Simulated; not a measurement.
With r²SCAN (plane waves, PAW), GaS in the hexagonal phase (P6_3/mmc; Ga on 4f, S on 4f) relaxes to a = 3.595 Å, c = 16.127 Å. Ga has 3 nearest neighbours from 2.33 Å (trigonal pyramidal); S has 3 nearest neighbours from 2.33 Å (trigonal pyramidal). Its formation energy from the elements is -75 kJ/mol-atom, with no fitted shifts.

The Kohn–Sham gap is 2.12 eV (indirect). The valence maximum lies at Γ and the conduction minimum at M (3 equivalent valleys).

Measured, for comparison: gap (eV) 2.50 [compiled measured gap; temperature not stated; as given in Manish Kothakonda, Aaron D. Kaplan, Eric B. Isaacs et al., ACS Materials Au (2022), arXiv:2208.02841] against 2.12 (no spin–orbit coupling). The calculation is for a static lattice.

The r²SCAN relaxation kept the symmetry of its start. A crystal of weakly bound layers computed without a dispersion correction: the cell and the soft elastic constants depend strongly on that. The references are the lowest solids computed at this level, not always the standard phases. Spin–orbit coupling is left out wherever it is not named.

Potentials: the earlier of the program's two PAW sets. The files were generated under PBE; for other functionals the program regenerates the frozen cores, and for LDA and PBEsol the local potential too.
